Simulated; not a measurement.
**CH4N (quartet): a spread of methods, bases and active spaces at distance C1–H5 along a hydrogen transfer = 1.131 Å**

What do other methods, bases and active spaces give for CH4N (quartet) at this geometry, and how long do they take?

The runs use an electronic-structure code, Gaussian basis; the settings change from run to run.

**1. What is computed**

The geometry derives from fragments relaxed apart (PBE0/def2-TZVP) and kept rigid, so it is no stationary point. A hydrogen atom is moved between rigid fragments.

6 atoms, charge 0, spin multiplicity 4.

Atoms are counted from 1 here; the program's logs count them from 0.

Bond lengths: C1–H2 1.090 Å, C1–H3 1.090 Å, C1–H4 1.090 Å, C1–H5 1.131 Å, H5–N6 1.290 Å. Angles: H2–C1–H3 109.5°, H2–C1–H4 109.5°, H2–C1–H5 109.5°, H3–C1–H4 109.5°, H3–C1–H5 109.5°, H4–C1–H5 109.5°, C1–H5–N6 180.0°.

**2. CISDT/STO-3G**

File in.yaml:

```yaml
crystal:
  periodic: [false, false, false]
  atoms:
    - {symbol: C, position_ang: [-1.129880, 0.000000, 0.000000]}
    - {symbol: H, position_ang: [-1.493085, 1.027301, 0.000000]}
    - {symbol: H, position_ang: [-1.493085, -0.513650, 0.889668]}
    - {symbol: H, position_ang: [-1.493085, -0.513650, -0.889669]}
    - {symbol: H, position_ang: [0.001120, 0.000000, 0.000000]}
    - {symbol: N, position_ang: [1.291120, 0.000000, 0.000000]}
basis:
  gaussian: {orbitals: STO-3G}
magnetization: {spin_polarized: false, initial_magnetization: 3}
correlation: {active_space: {ras: {orbitals: [5, 3, 4], electrons: 13, max_holes: 3, max_particles: 3}, fixed_orbitals: true}}
output: {forces: true}
```

Command:

```
$ dft run in.yaml --threads 1 --pin off --events-out ev --progress --plain --max-ram 2393MiB
```

The program printed:

```text
Functional definition: HF
  name "HF"
  cite "Fock, Z. Phys. 61, 126 (1930) doi:10.1007/BF01340294"
  parent pbe
  exchange = exact_x
  correlation = 0
183 factors; integrals over basis functions are off by at most 3.5e-5 eV
mean field evaluation 1: about -2539.9450 eV, gradient 7.6e0 eV
mean field evaluation 2: about -2540.0182 eV, gradient 7.6e0 eV
mean field evaluation 4: about -2540.8250 eV, gradient 1.2e0 eV
mean field evaluation 8: about -2540.8478 eV, gradient 1.4e-4 eV
mean field -2540.84780499 eV, -93.3744345849 hartree, gradient 2.5e-6 eV, S^2 3.750000; 0 other end points of the search recorded, 0 dependent functions left out
reference -2540.84780499 eV, -93.3744345849 hartree; 10, 7 occupied and 4, 7 virtual orbitals, 183 factors
state -2543.15683073 eV, -93.4592897156 hartree
the calculation of the forces begins
Total energy: -2543.15683073 eV, -93.4592897156 hartree
Atom 0 at    -1.129880     0.000000     0.000000 Å, force    -1.240596     0.000021     0.000000 eV/Å
Atom 1 at    -1.493085     1.027301     0.000000 Å, force    -0.239283     0.627008    -0.000000 eV/Å
Atom 2 at    -1.493085    -0.513650     0.889668 Å, force    -0.239291    -0.313515     0.543020 eV/Å
Atom 3 at    -1.493085    -0.513650    -0.889669 Å, force    -0.239291    -0.313515    -0.543020 eV/Å
Atom 4 at     0.001120     0.000000     0.000000 Å, force    -3.640713    -0.000000     0.000000 eV/Å
Atom 5 at     1.291120     0.000000     0.000000 Å, force     5.599175     0.000000    -0.000000 eV/Å
Dipole moment:     0.045617    -0.000000    -0.000000 e Å
```

It took 0.82 s on 1 thread of Arm Neoverse V2, shared host.

From the report: 20,929 determinants.

**3. BCCD(T) on ROHF/6-31G***

in.yaml: that of step 2 with these lines changed.

```diff
@@ -10,5 +10,4 @@
 basis:
-  gaussian: {orbitals: STO-3G}
+  gaussian: {orbitals: "6-31G*"}
 magnetization: {spin_polarized: false, initial_magnetization: 3}
-correlation: {active_space: {ras: {orbitals: [5, 3, 4], electrons: 13, max_holes: 3, max_particles: 3}, fixed_orbitals: true}}
-output: {forces: true}
+correlation: {method: bccd_t, electrons: valence}
```

Same command.

The program printed:

```text
Functional definition: HF
  name "HF"
  cite "Fock, Z. Phys. 61, 126 (1930) doi:10.1007/BF01340294"
  parent pbe
  exchange = exact_x
  correlation = 0
405 factors; integrals over basis functions are off by at most 9.3e-4 eV
mean field evaluation 1: about -2569.9918 eV, gradient 1.8e1 eV
mean field evaluation 2: about -2570.0060 eV, gradient 1.8e1 eV
mean field evaluation 4: about -2571.5145 eV, gradient 3.3e0 eV
mean field evaluation 8: about -2571.6039 eV, gradient 3.1e-1 eV
mean field evaluation 16: about -2571.2126 eV, gradient 8.0e0 eV
mean field -2571.60465808 eV, -94.5047280883 hartree, gradient 8.8e-6 eV, S^2 3.750000; 0 other end points of the search recorded, 0 dependent functions left out
mean field evaluation 32: about -2571.8121 eV, gradient 1.5e-4 eV
2 core orbitals not correlated: weight in the atoms' cores, before any rotation towards them, 1.000 or more for the frozen orbitals, at most 0.000 for the correlated occupied ones
reference -2571.60465808 eV, -94.5047280883 hartree; 8, 5 occupied and 28, 31 virtual orbitals, 405 factors
second order -6.08648056 eV of doubles, -0.11489326 eV of singles
cycle   1  -6.93850268 eV  change   -7.3e-1 eV  update   6.0e-2
cycle   2  -7.17505139 eV  change   -2.4e-1 eV  update   2.3e-2
cycle   3  -7.21006945 eV  change   -3.5e-2 eV  update   1.1e-2
cycle   4  -7.20541119 eV  change    4.7e-3 eV  update   5.6e-3
cycle   5  -7.20117396 eV  change    4.2e-3 eV  update   1.7e-3
cycle   6  -7.20085485 eV  change    3.2e-4 eV  update   6.7e-4
cycle   7  -7.20071823 eV  change    1.4e-4 eV  update   1.9e-4
cycle   8  -7.20072843 eV  change   -1.0e-5 eV  update   5.6e-5
cycle   9  -7.20074396 eV  change   -1.6e-5 eV  update   1.7e-5
cycle  10  -7.20074732 eV  change   -3.4e-6 eV  update   5.8e-6
perturbative correction -0.13890912 eV, -0.0051048161 hartree
Total energy: -2578.94431452 eV, -94.7744554875 hartree
```

It took 1 s on 1 thread of Arm Neoverse V2, shared host.

From the report: correlation -7.3397 eV; largest double amplitude 0.04.

**4. CCSD on UHF/cc-pVDZ**

in.yaml: that of step 3 with these lines changed.

```diff
@@ -10,4 +10,6 @@
 basis:
-  gaussian: {orbitals: "6-31G*"}
-magnetization: {spin_polarized: false, initial_magnetization: 3}
-correlation: {method: bccd_t, electrons: valence}
+  gaussian: {orbitals: cc-pVDZ}
+magnetization: {spin_polarized: true, initial_magnetization: 3}
+correlation: {method: ccsd, electrons: outside_noble_gas}
+scf: {lower_state_search: light}
+output: {forces: true}
```

Launched as before.

The program printed:

```text
Functional definition: HF
  name "HF"
  cite "Fock, Z. Phys. 61, 126 (1930) doi:10.1007/BF01340294"
  parent pbe
  exchange = exact_x
  correlation = 0
439 factors; integrals over basis functions are off by at most 1.4e-3 eV
mean field evaluation 1: about -2570.4458 eV, gradient 1.6e1 eV
mean field evaluation 2: about -2570.4850 eV, gradient 1.6e1 eV
mean field evaluation 4: about -2572.0696 eV, gradient 2.2e0 eV
mean field evaluation 8: about -2572.1263 eV, gradient 1.6e-1 eV
mean field evaluation 16: about -2571.7893 eV, gradient 6.0e0 eV
mean field -2572.12686169 eV, -94.5239187170 hartree, gradient 8.2e-6 eV, S^2 3.767778; 0 other end points of the search recorded, 0 dependent functions left out
2 core orbitals not correlated: weight in the atoms' cores, before any rotation towards them, 1.000 or more for the frozen orbitals, at most 0.000 for the correlated occupied ones
reference -2572.12686169 eV, -94.5239187170 hartree; 8, 5 occupied and 38, 41 virtual orbitals, 439 factors
second order -6.69954664 eV of doubles, -0.00000000 eV of singles
cycle   1  -7.48864306 eV  change   -7.9e-1 eV  update   5.5e-2
cycle   2  -7.74298037 eV  change   -2.5e-1 eV  update   1.9e-2
cycle   3  -7.76759991 eV  change   -2.5e-2 eV  update   6.5e-3
cycle   4  -7.76767905 eV  change   -7.9e-5 eV  update   2.7e-3
cycle   5  -7.76776962 eV  change   -9.1e-5 eV  update   1.2e-3
cycle   6  -7.76788720 eV  change   -1.2e-4 eV  update   4.4e-4
cycle   7  -7.76792660 eV  change   -3.9e-5 eV  update   1.6e-4
cycle   8  -7.76792242 eV  change    4.2e-6 eV  update   4.6e-5
cycle   9  -7.76792036 eV  change    2.1e-6 eV  update   1.5e-5
cycle  10  -7.76792242 eV  change   -2.1e-6 eV  update   4.5e-6
cycle  11  -7.76792296 eV  change   -5.4e-7 eV  update   1.5e-6
the calculation of the forces begins
Total energy: -2579.89478465 eV, -94.8093846205 hartree
Atom 0 at    -1.129880     0.000000     0.000000 Å, force    -1.376033     0.000017     0.000000 eV/Å
Atom 1 at    -1.493085     1.027301     0.000000 Å, force    -0.105825     0.500734    -0.000000 eV/Å
Atom 2 at    -1.493085    -0.513650     0.889668 Å, force    -0.105831    -0.250375     0.433660 eV/Å
Atom 3 at    -1.493085    -0.513650    -0.889669 Å, force    -0.105831    -0.250375    -0.433660 eV/Å
Atom 4 at     0.001120     0.000000     0.000000 Å, force    -2.229792    -0.000000    -0.000000 eV/Å
Atom 5 at     1.291120     0.000000     0.000000 Å, force     3.923312     0.000000     0.000000 eV/Å
Dipole moment:    -0.058294    -0.000000    -0.000000 e Å
```

Run time: 3.1 s. Hardware: 1 thread of Arm Neoverse V2, shared host.

From the report: ⟨S²⟩ of the determinant 3.768 (pure quartet: 3.75); correlation -7.7679 eV; T1 0.010; largest double amplitude 0.04.

**5. CCSDT(Q) on ROHF/STO-3G**

in.yaml: that of step 4 with these lines changed.

```diff
@@ -10,6 +10,5 @@
 basis:
-  gaussian: {orbitals: cc-pVDZ}
-magnetization: {spin_polarized: true, initial_magnetization: 3}
-correlation: {method: ccsd, electrons: outside_noble_gas}
-scf: {lower_state_search: light}
+  gaussian: {orbitals: STO-3G}
+magnetization: {spin_polarized: false, initial_magnetization: 3}
+correlation: {method: ccsdt_q, electrons: outside_noble_gas}
 output: {forces: true}
```

Same command.

The program printed:

```text
Functional definition: HF
  name "HF"
  cite "Fock, Z. Phys. 61, 126 (1930) doi:10.1007/BF01340294"
  parent pbe
  exchange = exact_x
  correlation = 0
222 factors; integrals over basis functions are off by at most 2.0e-8 eV
mean field evaluation 1: about -2539.9450 eV, gradient 7.6e0 eV
mean field evaluation 2: about -2540.0182 eV, gradient 7.6e0 eV
mean field evaluation 4: about -2540.8250 eV, gradient 1.2e0 eV
mean field evaluation 8: about -2540.8479 eV, gradient 1.4e-4 eV
mean field evaluation 16: about -2540.7730 eV, gradient 9.0e-2 eV
mean field -2540.84785672 eV, -93.3744364860 hartree, gradient 2.5e-6 eV, S^2 3.750000; 0 other end points of the search recorded, 0 dependent functions left out
2 core orbitals not correlated: weight in the atoms' cores, before any rotation towards them, 1.000 or more for the frozen orbitals, at most 0.000 for the correlated occupied ones
reference -2540.84785672 eV, -93.3744364860 hartree; 8, 5 occupied and 4, 7 virtual orbitals, 222 factors
second order -1.63666003 eV of doubles, -0.05372992 eV of singles
cycle   1  -2.12596609 eV  change   -4.3e-1 eV  update   4.7e-2
cycle   2  -2.35700808 eV  change   -2.3e-1 eV  update   2.0e-2
cycle   3  -2.37191737 eV  change   -1.5e-2 eV  update   5.6e-3
cycle   4  -2.37339519 eV  change   -1.5e-3 eV  update   2.1e-3
cycle   5  -2.37309302 eV  change    3.0e-4 eV  update   6.1e-4
cycle   6  -2.37291390 eV  change    1.8e-4 eV  update   2.2e-4
cycle   7  -2.37294506 eV  change   -3.1e-5 eV  update   8.7e-5
cycle   8  -2.37297422 eV  change   -2.9e-5 eV  update   3.6e-5
cycle   9  -2.37297453 eV  change   -3.1e-7 eV  update   1.6e-5
cycle  10  -2.37297451 eV  change    2.1e-8 eV  update   5.4e-6
cycle  11  -2.37297437 eV  change    1.4e-7 eV  update   2.3e-6
cycle  12  -2.37297442 eV  change   -4.6e-8 eV  update   8.3e-7
perturbative correction -0.00125778 eV, -0.0000462226 hartree
the calculation of the forces begins
Total energy: -2543.22208892 eV, -93.4616879100 hartree
Atom 0 at    -1.129880     0.000000     0.000000 Å, force    -1.202814     0.000021    -0.000000 eV/Å
Atom 1 at    -1.493085     1.027301     0.000000 Å, force    -0.269325     0.707086    -0.000000 eV/Å
Atom 2 at    -1.493085    -0.513650     0.889668 Å, force    -0.269332    -0.353553     0.612368 eV/Å
Atom 3 at    -1.493085    -0.513650    -0.889669 Å, force    -0.269332    -0.353553    -0.612368 eV/Å
Atom 4 at     0.001120     0.000000     0.000000 Å, force    -3.614456    -0.000000     0.000000 eV/Å
Atom 5 at     1.291120     0.000000     0.000000 Å, force     5.625258     0.000000    -0.000000 eV/Å
Dipole moment:     0.046336    -0.000000     0.000000 e Å
```

Wall time 8 s (1 thread of Arm Neoverse V2, shared host); peak memory 0.25 GiB.

From the report: correlation -2.3742 eV; T1 0.013; largest double amplitude 0.06.

**6. All runs side by side**

Where basis and cores are those of an earlier UCCSDT(Q)/cc-pVDZ run (-2580.0805 eV), and the state is the same kind, the miss against it is given.

| level | correlated | functions | energy (eV) | from UCCSDT(Q) (meV) | time |
| --- | --- | --- | --- | --- | --- |
| CISDT/STO-3G | outside noble gas | 14 | -2543.1568 |  | 0.82 s |
| BCCD(T) on ROHF/6-31G* | valence | 38 | -2578.9443 |  | 1 s |
| CCSD on UHF/cc-pVDZ | outside noble gas | 48 | -2579.8948 | 185.7 | 3.1 s |
| CCSDT(Q) on ROHF/STO-3G | outside noble gas | 14 | -2543.2221 |  | 8 s |

**7. Summary of results**

```
            quantity                             value
                runs                                 4
            quickest              CISDT/STO-3G, 0.82 s
             slowest      CCSDT(Q) on ROHF/STO-3G, 8 s
nearest to UCCSDT(Q)  CCSD on UHF/cc-pVDZ (+185.7 meV)
```

Total energies in different bases or with other cores can't be set against each other. CCSDT(Q) on ROHF/STO-3G took 10 times as long as CISDT/STO-3G.
